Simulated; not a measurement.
According to LDA in a plane-wave PAW code, Nb in the bcc (W type) structure (Im-3m) relaxes to a = 3.248 Å.

Electronic character: metallic (no gap).

Measured, for comparison: a (Å) 3.294 [static lattice; 0 K; as given in Daniel Mejia-Rodriguez, S. B. Trickey, Physical review. B. (2018), arXiv:1807.09216] against 3.248. The calculation is for a static lattice.

The LDA relaxation kept the symmetry of its start. No spin polarisation was allowed. Scalar-relativistic: spin–orbit coupling is off unless named, which matters more the heavier the elements.

Potentials: the later of the program's two PAW sets.
